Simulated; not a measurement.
In plane-wave PAW LDA, Ta in the bcc (W type) structure (Im-3m) relaxes to a = 3.253 Å.

Electronic character: metallic (no gap).

Measured, for comparison: a (Å) 3.299 [static lattice; 0 K; as given in Daniel Mejia-Rodriguez, S. B. Trickey, Physical review. B. (2018), arXiv:1807.09216] against 3.253. The calculation is for a static lattice.

The cell was relaxed with LDA under the symmetry of its start. No spin polarisation was allowed. Spin–orbit coupling is left out wherever it is not named.

Potentials: the earlier of the program's two PAW sets. The files were generated under PBE; for other functionals the program regenerates the frozen cores, and for LDA and PBEsol the local potential too.
